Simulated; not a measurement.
# AlO2 (quartet): PBE, revPBE, r2SCAN, PBE0, B3LYP over vertical spin and charge gaps and displaced geometries, cc-pVDZ, part 2 of 3

Gaussian basis; cc-pVDZ, all electrons in the functionals. The steps go on from the part before.

**17. r2SCAN, charge 1, quintet**

Contents of in.yaml:

```yaml
crystal:
  periodic: [false, false, false]
  atoms:
    - {symbol: Al, position_ang: [0.000000, -0.540753, 0.000000]}
    - {symbol: O, position_ang: [0.000000, 0.455965, -1.445843]}
    - {symbol: O, position_ang: [0.000000, 0.455965, 1.445843]}
basis:
  gaussian: {orbitals: cc-pVDZ}
total_charge: 1
magnetization: {spin_polarized: true, initial_magnetization: 4}
hamiltonian: {xc: {name: r2SCAN}}
output: {forces: true}
```

Run with:

```
dft run in.yaml --threads 1 --pin off --events-out ev --progress --plain --max-ram 2393MiB
```

The program printed:

```text
Functional definition: r2SCAN
  name "r2SCAN"
  cite "Furness, Kaplan, Ning, Perdew & Sun, J. Phys. Chem. Lett. 11, 8208 (2020) doi:10.1021/acs.jpclett.0c02405"
  cite "Furness, Kaplan, Ning, Perdew & Sun, J. Phys. Chem. Lett. 11, 9248 (2020) doi:10.1021/acs.jpclett.0c03077"
  parent r2scan
  parameter k0 = 0.174
  parameter k1 = 0.065
  parameter a1 = 4.9479
  exchange = r2scan_x(k0 = k0, k1 = k1, a1 = a1)
  correlation = r2scan_c
523 factors; their error is unknown
mean field evaluation 1: about -10666.9896 eV, gradient 3.9e1 eV
mean field evaluation 2: about -10654.7436 eV, gradient 6.4e1 eV
mean field evaluation 4: about -10673.5633 eV, gradient 6.9e-1 eV
mean field evaluation 8: about -10673.5304 eV, gradient 5.3e-2 eV
mean field evaluation 16: about -10673.5304 eV, gradient 2.4e-5 eV
mean field evaluation 32: about -10673.4728 eV, gradient 1.2e-6 eV
mean field evaluation 64: about -10672.5847 eV, gradient 3.0e0 eV
mean field -10673.53043104 eV, -392.2450085621 hartree, gradient 8.4e-6 eV, S^2 6.017855; 11 other end points of the search recorded, 0 dependent functions left out
the calculation of the forces begins
reference -10673.53044408 eV, -392.2450090412 hartree; 16, 12 occupied and 30, 34 virtual orbitals, 523 factors
Total energy: -10673.53044408 eV, -392.2450090412 hartree
Atom 0 at     0.000000    -0.540753     0.000000 Å, force     0.000000    -4.434477     0.000000 eV/Å
Atom 1 at     0.000000     0.455965    -1.445843 Å, force    -0.000000     2.217238    -2.211046 eV/Å
Atom 2 at     0.000000     0.455965     1.445843 Å, force    -0.000000     2.217238     2.211046 eV/Å
Dipole moment:    -0.000000    -0.397523    -0.000000 e Å
```

Wall time 17 s (1 thread of Arm Neoverse V1, shared host).

From the report: ⟨S²⟩ of the determinant 6.018 (pure quintet: 6.00).

From charge 0, quartet: +11282.4 meV.

**18. r2SCAN, displaced geometry v1**

Contents of in.yaml:

```yaml
crystal:
  periodic: [false, false, false]
  atoms:
    - {symbol: Al, position_ang: [-0.012559, -0.548084, 0.017610]}
    - {symbol: O, position_ang: [-0.013392, 0.432492, -1.439386]}
    - {symbol: O, position_ang: [0.034572, 0.491802, 1.409687]}
basis:
  gaussian: {orbitals: cc-pVDZ}
magnetization: {spin_polarized: true, initial_magnetization: 3}
hamiltonian: {xc: {name: r2SCAN}}
```

Same command.

The program printed, cut to the lines that bear on the results:

```text
Functional definition: r2SCAN
  name "r2SCAN"
  cite "Furness, Kaplan, Ning, Perdew & Sun, J. Phys. Chem. Lett. 11, 8208 (2020) doi:10.1021/acs.jpclett.0c02405"
  cite "Furness, Kaplan, Ning, Perdew & Sun, J. Phys. Chem. Lett. 11, 9248 (2020) doi:10.1021/acs.jpclett.0c03077"
  parent r2scan
[...]
523 factors; their error is unknown
[...]
mean field -10684.79955649 eV, -392.6591412838 hartree, gradient 8.4e-6 eV, S^2 3.762940; 14 other end points of the search recorded, 0 dependent functions left out
reference -10684.79957053 eV, -392.6591417996 hartree; 16, 13 occupied and 30, 33 virtual orbitals, 523 factors
Total energy: -10684.79957053 eV, -392.6591417996 hartree
```

Wall time 28 s (1 thread of Arm Neoverse V1, shared host).

From the report: ⟨S²⟩ of the determinant 3.763 (pure quartet: 3.75).

From charge 0, quartet: +13.3 meV.

**19. r2SCAN, displaced geometry v2**

Contents of in.yaml:

```yaml
crystal:
  periodic: [false, false, false]
  atoms:
    - {symbol: Al, position_ang: [0.068665, -0.536500, -0.004071]}
    - {symbol: O, position_ang: [-0.096209, 0.468591, -1.438320]}
    - {symbol: O, position_ang: [-0.019589, 0.436168, 1.445186]}
basis:
  gaussian: {orbitals: cc-pVDZ}
magnetization: {spin_polarized: true, initial_magnetization: 3}
hamiltonian: {xc: {name: r2SCAN}}
```

Launched as before.

The program printed, cut to the lines that bear on the results:

```text
Functional definition: r2SCAN
  name "r2SCAN"
  cite "Furness, Kaplan, Ning, Perdew & Sun, J. Phys. Chem. Lett. 11, 8208 (2020) doi:10.1021/acs.jpclett.0c02405"
  cite "Furness, Kaplan, Ning, Perdew & Sun, J. Phys. Chem. Lett. 11, 9248 (2020) doi:10.1021/acs.jpclett.0c03077"
  parent r2scan
[...]
523 factors; their error is unknown
[...]
mean field -10684.80772450 eV, -392.6594414524 hartree, gradient 8.4e-6 eV, S^2 3.762629; 14 other end points of the search recorded, 0 dependent functions left out
reference -10684.80773854 eV, -392.6594419686 hartree; 16, 13 occupied and 30, 33 virtual orbitals, 523 factors
Total energy: -10684.80773854 eV, -392.6594419686 hartree
```

Wall time 28 s (1 thread of Arm Neoverse V1, shared host).

From the report: ⟨S²⟩ of the determinant 3.763 (pure quartet: 3.75).

From charge 0, quartet: +5.1 meV.

**20. PBE0, charge 0, quartet**

Contents of in.yaml:

```yaml
crystal:
  periodic: [false, false, false]
  atoms:
    - {symbol: Al, position_ang: [0.000000, -0.540753, 0.000000]}
    - {symbol: O, position_ang: [0.000000, 0.455965, -1.445843]}
    - {symbol: O, position_ang: [0.000000, 0.455965, 1.445843]}
basis:
  gaussian: {orbitals: cc-pVDZ}
magnetization: {spin_polarized: true, initial_magnetization: 3}
hamiltonian: {xc: {name: PBE0}}
output: {orbitals: {seedname: orbitals}}
```

Same command.

The program printed, cut to the lines that bear on the results:

```text
Functional definition: PBE0
  name "PBE0"
  cite "Adamo & Barone, J. Chem. Phys. 110, 6158 (1999) doi:10.1063/1.478522"
  cite "Perdew, Burke & Ernzerhof, Phys. Rev. Lett. 77, 3865 (1996) doi:10.1103/PhysRevLett.77.3865"
  parent pbe
[...]
436 factors; integrals over basis functions are off by at most 3.2e-4 eV
[...]
mean field -10679.91356160 eV, -392.4795842833 hartree, gradient 3.5e-6 eV, S^2 3.757773; 7 other end points of the search recorded, 0 dependent functions left out
reference -10679.91358750 eV, -392.4795852354 hartree; 16, 13 occupied and 30, 33 virtual orbitals, 436 factors
Total energy: -10679.91358750 eV, -392.4795852354 hartree
```

Run time: 7 s. Hardware: 1 thread of Arm Neoverse V1, shared host.

From the report: ⟨S²⟩ of the determinant 3.758 (pure quartet: 3.75).

**21. PBE0, charge 0, doublet**

in.yaml: that of step 20 with these lines changed.

```diff
@@ -8,4 +8,4 @@
   gaussian: {orbitals: cc-pVDZ}
-magnetization: {spin_polarized: true, initial_magnetization: 3}
+magnetization: {spin_polarized: true, initial_magnetization: 1}
 hamiltonian: {xc: {name: PBE0}}
-output: {orbitals: {seedname: orbitals}}
+output: {forces: true, orbitals: {seedname: orbitals}}
```

Same command.

The program printed:

```text
Functional definition: PBE0
  name "PBE0"
  cite "Adamo & Barone, J. Chem. Phys. 110, 6158 (1999) doi:10.1063/1.478522"
  cite "Perdew, Burke & Ernzerhof, Phys. Rev. Lett. 77, 3865 (1996) doi:10.1103/PhysRevLett.77.3865"
  parent pbe
  parameter a = 0.25
  parameter kappa = 0.804
  parameter beta = 0.06672455060314922
  exchange = (1 - a)*pbe_x(kappa = kappa, mu = beta*pi^2/3) + a*exact_x
  correlation = pbe_c(beta = beta)
436 factors; integrals over basis functions are off by at most 3.2e-4 eV
mean field evaluation 1: about -10670.8175 eV, gradient 4.4e1 eV
mean field evaluation 2: about -10598.2535 eV, gradient 1.2e2 eV
mean field evaluation 4: about -10680.0288 eV, gradient 7.7e0 eV
mean field evaluation 8: about -10680.5140 eV, gradient 3.4e-1 eV
mean field evaluation 16: about -10680.5673 eV, gradient 2.9e-3 eV
mean field evaluation 32: about -10669.4988 eV, gradient 4.7e1 eV
mean field evaluation 64: about -10680.5673 eV, gradient 3.6e-5 eV
mean field -10680.56728268 eV, -392.5036080900 hartree, gradient 6.1e-6 eV, S^2 1.257121; 6 other end points of the search recorded, 0 dependent functions left out
the calculation of the forces begins
reference -10680.56730906 eV, -392.5036090595 hartree; 15, 14 occupied and 31, 32 virtual orbitals, 436 factors
Total energy: -10680.56730906 eV, -392.5036090595 hartree
Atom 0 at     0.000000    -0.540753     0.000000 Å, force     0.000000     1.887799    -0.000000 eV/Å
Atom 1 at     0.000000     0.455965    -1.445843 Å, force    -0.000000    -0.943900     0.338233 eV/Å
Atom 2 at     0.000000     0.455965     1.445843 Å, force    -0.000000    -0.943900    -0.338233 eV/Å
Dipole moment:    -0.000000    -0.757819    -0.000000 e Å
```

Wall time 6.5 s (1 thread of Arm Neoverse V1, shared host).

From the report: ⟨S²⟩ of the determinant 1.257 (pure doublet: 0.75). The determinant of PBE0 (⟨S²⟩ 1.26) is far from a pure spin state, so its energy mixes those of several spin states; that is harmless only where they are near-degenerate.

From charge 0, quartet: -653.7 meV.

**22. PBE0, charge 0, sextet**

in.yaml: that of step 21 with these lines changed.

```diff
@@ -8,4 +8,4 @@
   gaussian: {orbitals: cc-pVDZ}
-magnetization: {spin_polarized: true, initial_magnetization: 1}
+magnetization: {spin_polarized: true, initial_magnetization: 5}
 hamiltonian: {xc: {name: PBE0}}
-output: {forces: true, orbitals: {seedname: orbitals}}
+output: {orbitals: {seedname: orbitals}}
```

Same command.

The program printed, cut to the lines that bear on the results:

```text
Functional definition: PBE0
  name "PBE0"
  cite "Adamo & Barone, J. Chem. Phys. 110, 6158 (1999) doi:10.1063/1.478522"
  cite "Perdew, Burke & Ernzerhof, Phys. Rev. Lett. 77, 3865 (1996) doi:10.1103/PhysRevLett.77.3865"
  parent pbe
[...]
436 factors; integrals over basis functions are off by at most 3.2e-4 eV
[...]
mean field -10674.45061258 eV, -392.2788246097 hartree, gradient 7.6e-6 eV, S^2 8.768107; 4 other end points of the search recorded, 0 dependent functions left out
reference -10674.45064142 eV, -392.2788256696 hartree; 17, 12 occupied and 29, 34 virtual orbitals, 436 factors
Total energy: -10674.45064142 eV, -392.2788256696 hartree
```

It took 2.6 s on 1 thread of Arm Neoverse V1, shared host.

From the report: ⟨S²⟩ of the determinant 8.768 (pure sextet: 8.75).

From charge 0, quartet: +5462.9 meV.

The fields below are evaluated on a grid from the run's orbitals.

Frontier orbitals at PBE0/cc-pVDZ (alpha spin), with the share of their density that lies nearest to each atom:

| orbital | energy (eV) | lies on |
| --- | --- | --- |
| HOMO-1 | -7.00 | Al1 80 %; O2, O3 about 10 % each |
| HOMO | -3.68 | Al1 76 %; O2, O3 about 12 % each |
| LUMO | 0.32 | Al1 46 %; O2, O3 about 27 % each |

ELF in a plane through or near 3 of the atoms.

Ten even steps from '0' (0.00) to '9' (0.92):
```
0000000000000000000000000000
0000000000000000000000000000
0000000000000000000000000000
0000000000000000000000000000
0000001122100000012221000000
0000025677531001357765200000
0000247899863113689987420000
0000368999875225789998630000
0001369961697336862699630000
0000368964894114976698630000
0000247889961341699887420000
0000125788822883278875210000
0000001234202883024321000000
0000000011110331111100000000
0000000000132112210000000000
0000000001246666421000000000
0000000001235665321000000000
0000000000123443210000000000
0000000000001111000000000000
0000000000000000000000000000
```
The map spans 8.1 Å across and 6.5 Å up, centred on the molecule. Atoms in the plane (x, y in Å): Al1 (0.0, -0.7), O2 (-1.4, 0.3), O3 (1.4, 0.3).

log10 of the density (e/Å³) in the same plane.

Ten even steps from ' ' (-4.0) to '@' (1.3):
```
                                                        
                                                        
                ........        ........                
          ....::::::::::::....::::::::::::....          
        ..::----======----::::----======----::..        
      ..--====++++++++++========++++++++++====--..      
    ..::--==++****##****++++++++****##****++==--::      
    ..--==++**##%%%%####**++++**####%%%%##**++==--..    
    ::--==++**%%@@@@%%##********##%%@@@@%%##++==--..    
    ::--==++**%%@@@@%%##******####%%@@@@%%**++==--..    
    ..--==++**##%%%%%%####%%%%####%%%%%%##**++==--..    
    ..::--==++**######**%%@@@@##########**++==--::..    
      ..::--==++++******##@@@@##******++++==--::..      
      ..::::--====++++****%%%%****++++====----::..      
        ..::----====++++********++++====----::..        
        ....::----====++++++++++++====----::....        
          ..::::----======++++======----::::..          
          ....::::----============----::::....          
            ....::::::------------::::::....            
              ......::::::::::::::::......              
```
The map spans 8.1 Å across and 6.5 Å up, centred on the molecule. Atoms in the plane (x, y in Å): Al1 (0.0, -0.7), O2 (-1.4, 0.3), O3 (1.4, 0.3).

On the surface of density 0.002 e/bohr³ the electrostatic potential runs from -0.59 V near Al1 to 1.31 V near O2.

The spin density lies nearest to O2, O3 about 34 % each; Al1 32 %.

**23. PBE0, charge 1, triplet**

in.yaml: that of step 22 with these lines changed.

```diff
@@ -8,4 +8,5 @@
   gaussian: {orbitals: cc-pVDZ}
-magnetization: {spin_polarized: true, initial_magnetization: 5}
+total_charge: 1
+magnetization: {spin_polarized: true, initial_magnetization: 2}
 hamiltonian: {xc: {name: PBE0}}
-output: {orbitals: {seedname: orbitals}}
+output: {forces: true, orbitals: {seedname: orbitals}}
```

The command is unchanged.

The program printed:

```text
Functional definition: PBE0
  name "PBE0"
  cite "Adamo & Barone, J. Chem. Phys. 110, 6158 (1999) doi:10.1063/1.478522"
  cite "Perdew, Burke & Ernzerhof, Phys. Rev. Lett. 77, 3865 (1996) doi:10.1103/PhysRevLett.77.3865"
  parent pbe
  parameter a = 0.25
  parameter kappa = 0.804
  parameter beta = 0.06672455060314922
  exchange = (1 - a)*pbe_x(kappa = kappa, mu = beta*pi^2/3) + a*exact_x
  correlation = pbe_c(beta = beta)
436 factors; integrals over basis functions are off by at most 3.2e-4 eV
mean field evaluation 1: about -10656.6458 eV, gradient 5.4e1 eV
mean field evaluation 2: about -10594.2062 eV, gradient 1.2e2 eV
mean field evaluation 4: about -10669.7540 eV, gradient 4.2e0 eV
mean field evaluation 8: about -10669.8943 eV, gradient 6.1e-1 eV
mean field evaluation 16: about -10669.9092 eV, gradient 5.5e-3 eV
mean field evaluation 32: about -10670.5664 eV, gradient 1.5e-2 eV
mean field evaluation 64: about -10670.0606 eV, gradient 1.0e0 eV
mean field evaluation 96: about -10670.5669 eV, gradient 4.2e-9 eV
mean field -10670.56687580 eV, -392.1360999155 hartree, gradient 4.2e-9 eV, S^2 2.027090; 8 other end points of the search recorded, 0 dependent functions left out
the calculation of the forces begins
reference -10670.56690194 eV, -392.1361008761 hartree; 15, 13 occupied and 31, 33 virtual orbitals, 436 factors
Total energy: -10670.56690194 eV, -392.1361008761 hartree
Atom 0 at     0.000000    -0.540753     0.000000 Å, force     0.000000     1.152230     0.000000 eV/Å
Atom 1 at     0.000000     0.455965    -1.445843 Å, force     0.000000    -0.576115    -0.382969 eV/Å
Atom 2 at     0.000000     0.455965     1.445843 Å, force    -0.000000    -0.576115     0.382969 eV/Å
Dipole moment:    -0.000000    -1.207217    -0.000000 e Å
```

Wall time 10 s (1 thread of Arm Neoverse V1, shared host).

From the report: ⟨S²⟩ of the determinant 2.027 (pure triplet: 2.00).

From charge 0, quartet: +9346.7 meV.

Orbitals, density, ELF and potential are computed afterwards from the orbital file.

Frontier orbitals at PBE0/cc-pVDZ (alpha spin), with the share of their density that lies nearest to each atom:

| orbital | energy (eV) | lies on |
| --- | --- | --- |
| HOMO-1 | -16.95 | O2, O3 about 48 % each |
| HOMO | -16.90 | O2, O3 about 48 % each |
| LUMO | -11.53 | Al1 77 %; O2, O3 about 12 % each |

ELF in a plane through or near 3 of the atoms.

Values, 10 rows by 14 columns:
```
0.00 0.00 0.00 0.00 0.00 0.00 0.00 0.00 0.00 0.00 0.00 0.00 0.00 0.00
0.00 0.00 0.00 0.00 0.00 0.00 0.00 0.00 0.00 0.00 0.00 0.00 0.00 0.00
0.00 0.00 0.00 0.04 0.11 0.08 0.01 0.00 0.04 0.11 0.08 0.01 0.00 0.00
0.00 0.00 0.09 0.51 0.76 0.64 0.23 0.06 0.46 0.74 0.69 0.27 0.01 0.00
0.00 0.01 0.25 0.81 0.55 0.61 0.57 0.21 0.77 0.24 0.89 0.55 0.06 0.00
0.00 0.00 0.16 0.62 0.74 0.83 0.14 0.37 0.60 0.73 0.75 0.38 0.03 0.00
0.00 0.00 0.02 0.13 0.41 0.63 0.25 0.81 0.21 0.60 0.24 0.06 0.00 0.00
0.00 0.00 0.00 0.01 0.21 0.62 0.09 0.05 0.40 0.45 0.06 0.00 0.00 0.00
0.00 0.00 0.00 0.00 0.01 0.10 0.21 0.20 0.17 0.04 0.00 0.00 0.00 0.00
0.00 0.00 0.00 0.00 0.00 0.00 0.00 0.00 0.00 0.00 0.00 0.00 0.00 0.00
```
The map spans 8.1 Å across and 6.5 Å up, centred on the molecule. Atoms in the plane (x, y in Å): Al1 (0.0, -0.7), O2 (-1.4, 0.3), O3 (1.4, 0.3).

On the surface of density 0.002 e/bohr³ the electrostatic potential runs from 3.48 V near O3 to 14.06 V near Al1.

The spin density lies nearest to O2, O3 about 47 % each.

**24. PBE0, charge 1, quintet**

in.yaml: that of step 23 with these lines changed.

```diff
@@ -9,3 +9,3 @@
 total_charge: 1
-magnetization: {spin_polarized: true, initial_magnetization: 2}
+magnetization: {spin_polarized: true, initial_magnetization: 4}
 hamiltonian: {xc: {name: PBE0}}
```

The command is unchanged.

The program printed:

```text
Functional definition: PBE0
  name "PBE0"
  cite "Adamo & Barone, J. Chem. Phys. 110, 6158 (1999) doi:10.1063/1.478522"
  cite "Perdew, Burke & Ernzerhof, Phys. Rev. Lett. 77, 3865 (1996) doi:10.1103/PhysRevLett.77.3865"
  parent pbe
  parameter a = 0.25
  parameter kappa = 0.804
  parameter beta = 0.06672455060314922
  exchange = (1 - a)*pbe_x(kappa = kappa, mu = beta*pi^2/3) + a*exact_x
  correlation = pbe_c(beta = beta)
436 factors; integrals over basis functions are off by at most 3.2e-4 eV
mean field evaluation 1: about -10662.8909 eV, gradient 3.6e1 eV
mean field evaluation 2: about -10659.1447 eV, gradient 4.7e1 eV
mean field evaluation 4: about -10668.4667 eV, gradient 3.8e-1 eV
mean field evaluation 8: about -10668.5146 eV, gradient 9.3e-2 eV
mean field evaluation 16: about -10668.5155 eV, gradient 3.6e-4 eV
mean field evaluation 32: about -10668.1463 eV, gradient 3.5e0 eV
mean field -10668.51553767 eV, -392.0607146298 hartree, gradient 6.8e-6 eV, S^2 6.020913; 5 other end points of the search recorded, 0 dependent functions left out
the calculation of the forces begins
reference -10668.51556391 eV, -392.0607155941 hartree; 16, 12 occupied and 30, 34 virtual orbitals, 436 factors
Total energy: -10668.51556391 eV, -392.0607155941 hartree
Atom 0 at     0.000000    -0.540753     0.000000 Å, force     0.000000    -4.351235    -0.000000 eV/Å
Atom 1 at     0.000000     0.455965    -1.445843 Å, force    -0.000000     2.175618    -2.078284 eV/Å
Atom 2 at     0.000000     0.455965     1.445843 Å, force    -0.000000     2.175618     2.078284 eV/Å
Dipole moment:    -0.000000    -0.407005     0.000000 e Å
```

Wall time 3.3 s (1 thread of Arm Neoverse V1, shared host).

From the report: ⟨S²⟩ of the determinant 6.021 (pure quintet: 6.00).

From charge 0, quartet: +11398.0 meV.

**25. PBE0, displaced geometry v1**

Contents of in.yaml:

```yaml
crystal:
  periodic: [false, false, false]
  atoms:
    - {symbol: Al, position_ang: [-0.012559, -0.548084, 0.017610]}
    - {symbol: O, position_ang: [-0.013392, 0.432492, -1.439386]}
    - {symbol: O, position_ang: [0.034572, 0.491802, 1.409687]}
basis:
  gaussian: {orbitals: cc-pVDZ}
magnetization: {spin_polarized: true, initial_magnetization: 3}
hamiltonian: {xc: {name: PBE0}}
output: {orbitals: {seedname: orbitals}}
```

The command is unchanged.

The program printed, cut to the lines that bear on the results:

```text
Functional definition: PBE0
  name "PBE0"
  cite "Adamo & Barone, J. Chem. Phys. 110, 6158 (1999) doi:10.1063/1.478522"
  cite "Perdew, Burke & Ernzerhof, Phys. Rev. Lett. 77, 3865 (1996) doi:10.1103/PhysRevLett.77.3865"
  parent pbe
[...]
436 factors; integrals over basis functions are off by at most 4.1e-4 eV
[...]
mean field -10679.89377577 eV, -392.4788571675 hartree, gradient 8.2e-6 eV, S^2 3.757901; 8 other end points of the search recorded, 0 dependent functions left out
reference -10679.89380165 eV, -392.4788581187 hartree; 16, 13 occupied and 30, 33 virtual orbitals, 436 factors
Total energy: -10679.89380165 eV, -392.4788581187 hartree
```

It took 7 s on 1 thread of Arm Neoverse V1, shared host.

From the report: ⟨S²⟩ of the determinant 3.758 (pure quartet: 3.75).

From charge 0, quartet: +19.8 meV.

**26. PBE0, displaced geometry v2**

Contents of in.yaml:

```yaml
crystal:
  periodic: [false, false, false]
  atoms:
    - {symbol: Al, position_ang: [0.068665, -0.536500, -0.004071]}
    - {symbol: O, position_ang: [-0.096209, 0.468591, -1.438320]}
    - {symbol: O, position_ang: [-0.019589, 0.436168, 1.445186]}
basis:
  gaussian: {orbitals: cc-pVDZ}
magnetization: {spin_polarized: true, initial_magnetization: 3}
hamiltonian: {xc: {name: PBE0}}
output: {orbitals: {seedname: orbitals}}
```

The command is unchanged.

The program printed, cut to the lines that bear on the results:

```text
Functional definition: PBE0
  name "PBE0"
  cite "Adamo & Barone, J. Chem. Phys. 110, 6158 (1999) doi:10.1063/1.478522"
  cite "Perdew, Burke & Ernzerhof, Phys. Rev. Lett. 77, 3865 (1996) doi:10.1103/PhysRevLett.77.3865"
  parent pbe
[...]
436 factors; integrals over basis functions are off by at most 4.1e-4 eV
[...]
mean field -10679.90761594 eV, -392.4793657844 hartree, gradient 9.8e-6 eV, S^2 3.757765; 8 other end points of the search recorded, 0 dependent functions left out
reference -10679.90764185 eV, -392.4793667367 hartree; 16, 13 occupied and 30, 33 virtual orbitals, 436 factors
Total energy: -10679.90764185 eV, -392.4793667367 hartree
```

It took 7.5 s on 1 thread of Arm Neoverse V1, shared host.

From the report: ⟨S²⟩ of the determinant 3.758 (pure quartet: 3.75).

From charge 0, quartet: +5.9 meV.

(Continued in part 3 of 3.)
